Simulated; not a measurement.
# AlHO (singlet): wB97M-V, B2PLYP, RKS PBE0 over a scan of the scale of all distances, 6-31G

Aim: run AlHO (singlet) with these functionals over a scan of the scale of all distances, and hold them against the top wave-function level at the same points.

The runs use an electronic-structure code, Gaussian basis; 6-31G, all electrons in the functionals, frozen cores in the correlation of double hybrids and RPA.

To be run: wB97M-V, B2PLYP, RKS PBE0, at 0.871; 1.000; 1.127; 1.283; 1.478; 1.768; 2.014; 2.410 (not every functional at every point).

30 further runs of the same task are left out: 10 for a known fault of the program, 16 that didn't finish, 4 set aside as unsound or not needed.

## 1. What is computed

The geometry derives from a PBE0/def2-TZVP stationary point (not a proven minimum). All distances are scaled together.

3 atoms, charge 0, spin multiplicity 1.

Atoms are counted from 1 here; the program's logs count them from 0.

Bond lengths: Al1–O2 1.594 Å, Al1–H3 1.568 Å. Angles: O2–Al1–H3 180.0°.

No dispersion term is added; wB97M-V holds VV10 nonlocal correlation.

The geometry shown and the zero of energy belong to the point 1.000. The yardstick, FCI, and other wave-function levels (R restricted, U unrestricted, valence and pair active spaces) come from earlier runs.

## 2. wB97M-V, 0.871

File in.yaml:

```yaml
crystal:
  periodic: [false, false, false]
  atoms:
    - {symbol: Al, position_ang: [0.000000, 0.000000, 0.007378]}
    - {symbol: O, position_ang: [0.000000, 0.000000, -1.380776]}
    - {symbol: H, position_ang: [0.000000, 0.000000, 1.373398]}
basis:
  gaussian: {orbitals: 6-31G}
hamiltonian: {xc: {name: wB97M-V}}
output: {orbitals: {seedname: orbitals}}
```

Run with:

```bash
dft run in.yaml --threads 1 --pin off --events-out ev --progress --plain --max-ram 2393MiB
```

The log of the run, cut to the lines that bear on the results:

```text
Functional definition: wB97M-V
  name "wB97M-V"
  cite "Mardirossian & Head-Gordon, J. Chem. Phys. 144, 214110 (2016) doi:10.1063/1.4952647"
  cite "Becke, J. Chem. Phys. 107, 8554 (1997) doi:10.1063/1.475007"
  cite "Vydrov & Van Voorhis, J. Chem. Phys. 133, 244103 (2010) doi:10.1063/1.3521275"
  # Of w^i u^j: cxij and so on, Table III.
[...]
  gx(w, u) = 1 - cx + cx01*u + cx10*w
  gss(w, u) = css00 + css04*u^4 + css10*w + css20*w^2 + css43*w^4*u^3
  gos(w, u) = cos00 + cos10*w + (cos20 + cos21*u)*w^2 + (cos60 + cos61*u)*w^6
[...]
      + integral(e_c_pw_mod_opposite_spin*gos(b97_w_opposite, b97_u_opposite)) + vv10(b, c)
250 factors; integrals over basis functions are off by at most 1.0e-4 eV
121 factors; integrals over basis functions are off by at most 3.1e-6 eV
[...]
mean field -8654.15930079 eV, -318.0344883042 hartree, gradient 4.1e-5 eV, S^2 0.000000; 0 other end points of the search recorded, 0 dependent functions left out
reference -8654.15934750 eV, -318.0344900207 hartree; 11, 11 occupied and 13, 13 virtual orbitals, 250 factors
Total energy: -8654.15934750 eV, -318.0344900207 hartree
```

Wall time 2.9 s (1 thread of Arm Neoverse N1, shared host).

## 3. wB97M-V, 1.000

File in.yaml:

```yaml
crystal:
  periodic: [false, false, false]
  atoms:
    - {symbol: Al, position_ang: [0.000000, 0.000000, 0.008471]}
    - {symbol: O, position_ang: [0.000000, 0.000000, -1.585277]}
    - {symbol: H, position_ang: [0.000000, 0.000000, 1.576806]}
basis:
  gaussian: {orbitals: 6-31G}
hamiltonian: {xc: {name: wB97M-V}}
output: {forces: true, orbitals: {seedname: orbitals}}
```

The command is unchanged.

The log of the run, cut to the lines that bear on the results:

```text
Functional definition: wB97M-V
  name "wB97M-V"
  cite "Mardirossian & Head-Gordon, J. Chem. Phys. 144, 214110 (2016) doi:10.1063/1.4952647"
  cite "Becke, J. Chem. Phys. 107, 8554 (1997) doi:10.1063/1.475007"
  cite "Vydrov & Van Voorhis, J. Chem. Phys. 133, 244103 (2010) doi:10.1063/1.3521275"
  # Of w^i u^j: cxij and so on, Table III.
[...]
  gx(w, u) = 1 - cx + cx01*u + cx10*w
[...]
reference -8656.60870813 eV, -318.1245023638 hartree; 11, 11 occupied and 13, 13 virtual orbitals, 248 factors
Total energy: -8656.60870813 eV, -318.1245023638 hartree
Atom 0 at     0.000000     0.000000     0.008471 Å, force    -0.000000     0.000000     2.462340 eV/Å
Atom 1 at     0.000000     0.000000    -1.585277 Å, force    -0.000000    -0.000000    -2.467421 eV/Å
Atom 2 at     0.000000     0.000000     1.576806 Å, force     0.000000    -0.000000     0.005081 eV/Å
Dipole moment:     0.000000     0.000000     0.930799 e Å
```

It took 3.4 s on 1 thread of Arm Neoverse N1, shared host.

## 4. wB97M-V, 1.127

File in.yaml:

```yaml
crystal:
  periodic: [false, false, false]
  atoms:
    - {symbol: Al, position_ang: [0.000000, 0.000000, 0.009547]}
    - {symbol: O, position_ang: [0.000000, 0.000000, -1.786607]}
    - {symbol: H, position_ang: [0.000000, 0.000000, 1.777060]}
basis:
  gaussian: {orbitals: 6-31G}
magnetization: {spin_polarized: true, initial_magnetization: 0}
hamiltonian: {xc: {name: wB97M-V}}
output: {forces: true, orbitals: {seedname: orbitals}}
```

The command is unchanged.

The log of the run:

```text
Functional definition: wB97M-V
  name "wB97M-V"
  cite "Mardirossian & Head-Gordon, J. Chem. Phys. 144, 214110 (2016) doi:10.1063/1.4952647"
  cite "Becke, J. Chem. Phys. 107, 8554 (1997) doi:10.1063/1.475007"
  cite "Vydrov & Van Voorhis, J. Chem. Phys. 133, 244103 (2010) doi:10.1063/1.3521275"
  # Of w^i u^j: cxij and so on, Table III.
  parameter omega = 0.3/bohr
  parameter cx = 0.15
  parameter cx01 = 1.007
  parameter cx10 = 0.259
  parameter css00 = 0.443
  parameter css04 = -1.437
  parameter css10 = -4.535
  parameter css20 = -3.390
  parameter css43 = 4.278
  parameter cos00 = 1.000
  parameter cos10 = 1.358
  parameter cos20 = 2.924
  parameter cos21 = -8.812
  parameter cos60 = -1.390
  parameter cos61 = 9.142
  parameter b = 6.0
  parameter c = 0.01
  gx(w, u) = 1 - cx + cx01*u + cx10*w
  gss(w, u) = css00 + css04*u^4 + css10*w + css20*w^2 + css43*w^4*u^3
  gos(w, u) = cos00 + cos10*w + (cos20 + cos21*u)*w^2 + (cos60 + cos61*u)*w^6
  exchange = spin_sum(e_x_unif_sr(omega)*gx(b97_w, b97_u_x)) + cx*exact_x_sr(omega) + exact_x_lr(omega)
  correlation = spin_sum(e_c_pw_mod_same_spin*gss(b97_w, b97_u_same))
      + integral(e_c_pw_mod_opposite_spin*gos(b97_w_opposite, b97_u_opposite)) + vv10(b, c)
245 factors; integrals over basis functions are off by at most 1.2e-4 eV
121 factors; integrals over basis functions are off by at most 3.4e-6 eV
mean field evaluation 1: about -8645.3128 eV, gradient 4.6e1 eV
mean field evaluation 2: about -8523.0916 eV, gradient 1.3e2 eV
mean field evaluation 4: about -8656.0789 eV, gradient 1.4e0 eV
mean field evaluation 8: about -8656.1093 eV, gradient 2.9e-2 eV
mean field evaluation 16: about -8656.1093 eV, gradient 4.1e-5 eV
mean field -8656.10930877 eV, -318.1061497758 hartree, gradient 4.1e-5 eV, S^2 0.000000; 0 other end points of the search recorded, 0 dependent functions left out
the calculation of the forces begins
reference -8656.10935149 eV, -318.1061513455 hartree; 11, 11 occupied and 13, 13 virtual orbitals, 245 factors
Total energy: -8656.10935149 eV, -318.1061513455 hartree
Atom 0 at     0.000000     0.000000     0.009547 Å, force     0.000000    -0.000000    -2.153850 eV/Å
Atom 1 at     0.000000     0.000000    -1.786607 Å, force    -0.000000     0.000000     4.091552 eV/Å
Atom 2 at     0.000000     0.000000     1.777060 Å, force    -0.000000     0.000000    -1.937702 eV/Å
Dipole moment:    -0.000000    -0.000000     0.944199 e Å
```

Run time: 6.5 s. Hardware: 1 thread of Arm Neoverse N1, shared host.

From the report: ⟨S²⟩ of the determinant 0.000 (pure singlet: 0.00).

From 1.000: +0.499 eV.

## 5. wB97M-V, 1.283

File in.yaml:

```yaml
crystal:
  periodic: [false, false, false]
  atoms:
    - {symbol: Al, position_ang: [0.000000, 0.000000, 0.010868]}
    - {symbol: O, position_ang: [0.000000, 0.000000, -2.033910]}
    - {symbol: H, position_ang: [0.000000, 0.000000, 2.023042]}
basis:
  gaussian: {orbitals: 6-31G}
magnetization: {spin_polarized: true, initial_magnetization: 0}
hamiltonian: {xc: {name: wB97M-V}}
output: {forces: true, orbitals: {seedname: orbitals}}
```

Launched as before.

The log of the run:

```text
Functional definition: wB97M-V
  name "wB97M-V"
  cite "Mardirossian & Head-Gordon, J. Chem. Phys. 144, 214110 (2016) doi:10.1063/1.4952647"
  cite "Becke, J. Chem. Phys. 107, 8554 (1997) doi:10.1063/1.475007"
  cite "Vydrov & Van Voorhis, J. Chem. Phys. 133, 244103 (2010) doi:10.1063/1.3521275"
  # Of w^i u^j: cxij and so on, Table III.
  parameter omega = 0.3/bohr
  parameter cx = 0.15
  parameter cx01 = 1.007
  parameter cx10 = 0.259
  parameter css00 = 0.443
  parameter css04 = -1.437
  parameter css10 = -4.535
  parameter css20 = -3.390
  parameter css43 = 4.278
  parameter cos00 = 1.000
  parameter cos10 = 1.358
  parameter cos20 = 2.924
  parameter cos21 = -8.812
  parameter cos60 = -1.390
  parameter cos61 = 9.142
  parameter b = 6.0
  parameter c = 0.01
  gx(w, u) = 1 - cx + cx01*u + cx10*w
  gss(w, u) = css00 + css04*u^4 + css10*w + css20*w^2 + css43*w^4*u^3
  gos(w, u) = cos00 + cos10*w + (cos20 + cos21*u)*w^2 + (cos60 + cos61*u)*w^6
  exchange = spin_sum(e_x_unif_sr(omega)*gx(b97_w, b97_u_x)) + cx*exact_x_sr(omega) + exact_x_lr(omega)
  correlation = spin_sum(e_c_pw_mod_same_spin*gss(b97_w, b97_u_same))
      + integral(e_c_pw_mod_opposite_spin*gos(b97_w_opposite, b97_u_opposite)) + vv10(b, c)
245 factors; integrals over basis functions are off by at most 1.6e-4 eV
121 factors; integrals over basis functions are off by at most 6.6e-6 eV
mean field evaluation 1: about -8641.0740 eV, gradient 4.8e1 eV
mean field evaluation 2: about -8480.6153 eV, gradient 1.2e2 eV
mean field evaluation 4: about -8653.7133 eV, gradient 9.6e0 eV
mean field evaluation 8: about -8654.1678 eV, gradient 5.5e-1 eV
mean field evaluation 16: about -8654.1820 eV, gradient 7.4e-4 eV
mean field evaluation 32: about -8654.1300 eV, gradient 1.2e0 eV
mean field -8654.18197218 eV, -318.0353214625 hartree, gradient 1.3e-6 eV, S^2 0.000000; 2 other end points of the search recorded, 0 dependent functions left out
the calculation of the forces begins
reference -8654.18201332 eV, -318.0353229742 hartree; 11, 11 occupied and 13, 13 virtual orbitals, 245 factors
Total energy: -8654.18201332 eV, -318.0353229742 hartree
Atom 0 at     0.000000     0.000000     0.010868 Å, force     0.000000     0.000000    -3.220728 eV/Å
Atom 1 at     0.000000     0.000000    -2.033910 Å, force    -0.000000    -0.000000     5.913112 eV/Å
Atom 2 at     0.000000     0.000000     2.023042 Å, force     0.000000     0.000000    -2.692384 eV/Å
Dipole moment:    -0.000000     0.000000     0.921900 e Å
```

It took 10 s on 1 thread of Arm Neoverse N1, shared host.

From the report: ⟨S²⟩ of the determinant 0.000 (pure singlet: 0.00).

From 1.000: +2.427 eV.

## 6. wB97M-V, 1.478

File in.yaml:

```yaml
crystal:
  periodic: [false, false, false]
  atoms:
    - {symbol: Al, position_ang: [0.000000, 0.000000, 0.012520]}
    - {symbol: O, position_ang: [0.000000, 0.000000, -2.343039]}
    - {symbol: H, position_ang: [0.000000, 0.000000, 2.330519]}
basis:
  gaussian: {orbitals: 6-31G}
magnetization: {spin_polarized: true, initial_magnetization: 0}
hamiltonian: {xc: {name: wB97M-V}}
output: {orbitals: {seedname: orbitals}}
```

Launched as before.

The log of the run:

```text
Functional definition: wB97M-V
  name "wB97M-V"
  cite "Mardirossian & Head-Gordon, J. Chem. Phys. 144, 214110 (2016) doi:10.1063/1.4952647"
  cite "Becke, J. Chem. Phys. 107, 8554 (1997) doi:10.1063/1.475007"
  cite "Vydrov & Van Voorhis, J. Chem. Phys. 133, 244103 (2010) doi:10.1063/1.3521275"
  # Of w^i u^j: cxij and so on, Table III.
  parameter omega = 0.3/bohr
  parameter cx = 0.15
  parameter cx01 = 1.007
  parameter cx10 = 0.259
  parameter css00 = 0.443
  parameter css04 = -1.437
  parameter css10 = -4.535
  parameter css20 = -3.390
  parameter css43 = 4.278
  parameter cos00 = 1.000
  parameter cos10 = 1.358
  parameter cos20 = 2.924
  parameter cos21 = -8.812
  parameter cos60 = -1.390
  parameter cos61 = 9.142
  parameter b = 6.0
  parameter c = 0.01
  gx(w, u) = 1 - cx + cx01*u + cx10*w
  gss(w, u) = css00 + css04*u^4 + css10*w + css20*w^2 + css43*w^4*u^3
  gos(w, u) = cos00 + cos10*w + (cos20 + cos21*u)*w^2 + (cos60 + cos61*u)*w^6
  exchange = spin_sum(e_x_unif_sr(omega)*gx(b97_w, b97_u_x)) + cx*exact_x_sr(omega) + exact_x_lr(omega)
  correlation = spin_sum(e_c_pw_mod_same_spin*gss(b97_w, b97_u_same))
      + integral(e_c_pw_mod_opposite_spin*gos(b97_w_opposite, b97_u_opposite)) + vv10(b, c)
245 factors; integrals over basis functions are off by at most 2.0e-4 eV
121 factors; integrals over basis functions are off by at most 8.9e-6 eV
mean field evaluation 1: about -8633.6275 eV, gradient 5.3e1 eV
mean field evaluation 2: about -8445.3863 eV, gradient 1.2e2 eV
mean field evaluation 4: about -8651.3886 eV, gradient 4.6e0 eV
mean field evaluation 8: about -8651.7046 eV, gradient 1.1e-1 eV
mean field evaluation 16: about -8651.7136 eV, gradient 5.0e-4 eV
mean field evaluation 32: about -8652.4831 eV, gradient 3.2e-1 eV
mean field evaluation 64: about -8652.1350 eV, gradient 3.5e-2 eV
mean field evaluation 96: about -8649.6199 eV, gradient 1.5e1 eV
mean field -8652.48692272 eV, -317.9730295436 hartree, gradient 3.9e-6 eV, S^2 1.017758; 8 other end points of the search recorded, 0 dependent functions left out
reference -8652.48696355 eV, -317.9730310441 hartree; 11, 11 occupied and 13, 13 virtual orbitals, 245 factors
Total energy: -8652.48696355 eV, -317.9730310441 hartree
```

Run time: 30 s. Hardware: 1 thread of Arm Neoverse N1, shared host.

From the report: ⟨S²⟩ of the determinant 1.018 (pure singlet: 0.00). The determinant is far from a pure spin state, so its energy mixes those of several spin states (harmless only where they are near-degenerate, as at dissociation).

From 1.000: +4.122 eV.

## 7. wB97M-V, 1.768

File in.yaml:

```yaml
crystal:
  periodic: [false, false, false]
  atoms:
    - {symbol: Al, position_ang: [0.000000, 0.000000, 0.014977]}
    - {symbol: O, position_ang: [0.000000, 0.000000, -2.802770]}
    - {symbol: H, position_ang: [0.000000, 0.000000, 2.787793]}
basis:
  gaussian: {orbitals: 6-31G}
magnetization: {spin_polarized: true, initial_magnetization: 0}
hamiltonian: {xc: {name: wB97M-V}}
output: {forces: true, orbitals: {seedname: orbitals}}
```

Same command.

The log of the run:

```text
Functional definition: wB97M-V
  name "wB97M-V"
  cite "Mardirossian & Head-Gordon, J. Chem. Phys. 144, 214110 (2016) doi:10.1063/1.4952647"
  cite "Becke, J. Chem. Phys. 107, 8554 (1997) doi:10.1063/1.475007"
  cite "Vydrov & Van Voorhis, J. Chem. Phys. 133, 244103 (2010) doi:10.1063/1.3521275"
  # Of w^i u^j: cxij and so on, Table III.
  parameter omega = 0.3/bohr
  parameter cx = 0.15
  parameter cx01 = 1.007
  parameter cx10 = 0.259
  parameter css00 = 0.443
  parameter css04 = -1.437
  parameter css10 = -4.535
  parameter css20 = -3.390
  parameter css43 = 4.278
  parameter cos00 = 1.000
  parameter cos10 = 1.358
  parameter cos20 = 2.924
  parameter cos21 = -8.812
  parameter cos60 = -1.390
  parameter cos61 = 9.142
  parameter b = 6.0
  parameter c = 0.01
  gx(w, u) = 1 - cx + cx01*u + cx10*w
  gss(w, u) = css00 + css04*u^4 + css10*w + css20*w^2 + css43*w^4*u^3
  gos(w, u) = cos00 + cos10*w + (cos20 + cos21*u)*w^2 + (cos60 + cos61*u)*w^6
  exchange = spin_sum(e_x_unif_sr(omega)*gx(b97_w, b97_u_x)) + cx*exact_x_sr(omega) + exact_x_lr(omega)
  correlation = spin_sum(e_c_pw_mod_same_spin*gss(b97_w, b97_u_same))
      + integral(e_c_pw_mod_opposite_spin*gos(b97_w_opposite, b97_u_opposite)) + vv10(b, c)
245 factors; integrals over basis functions are off by at most 2.4e-4 eV
121 factors; integrals over basis functions are off by at most 7.5e-6 eV
mean field evaluation 1: about -8622.4028 eV, gradient 5.7e1 eV
mean field evaluation 2: about -8364.4590 eV, gradient 1.5e2 eV
mean field evaluation 4: about -8640.9884 eV, gradient 2.8e1 eV
mean field evaluation 8: about -8647.8338 eV, gradient 9.5e-1 eV
mean field evaluation 16: about -8647.8472 eV, gradient 2.6e-4 eV
mean field evaluation 32: about -8651.0529 eV, gradient 3.7e-3 eV
mean field evaluation 64: about -8650.4288 eV, gradient 5.0e-5 eV
mean field evaluation 96: about -8650.7284 eV, gradient 1.6e0 eV
mean field -8651.05287896 eV, -317.9203294075 hartree, gradient 3.3e-6 eV, S^2 1.010630; 9 other end points of the search recorded, 0 dependent functions left out
the calculation of the forces begins
reference -8651.05292038 eV, -317.9203309297 hartree; 11, 11 occupied and 13, 13 virtual orbitals, 245 factors
Total energy: -8651.05292038 eV, -317.9203309297 hartree
Atom 0 at     0.000000     0.000000     0.014977 Å, force     0.000000     0.000000    -2.484338 eV/Å
Atom 1 at     0.000000     0.000000    -2.802770 Å, force     0.000000    -0.000000     2.560209 eV/Å
Atom 2 at     0.000000     0.000000     2.787793 Å, force    -0.000000    -0.000000    -0.075871 eV/Å
Dipole moment:    -0.000000     0.000000     1.207850 e Å
```

Wall time 27 s (1 thread of Arm Neoverse N1, shared host).

From the report: ⟨S²⟩ of the determinant 1.011 (pure singlet: 0.00). The determinant is far from a pure spin state, so its energy mixes those of several spin states (harmless only where they are near-degenerate, as at dissociation).

From 1.000: +5.556 eV.

(Part 1 of 3 ends here.)
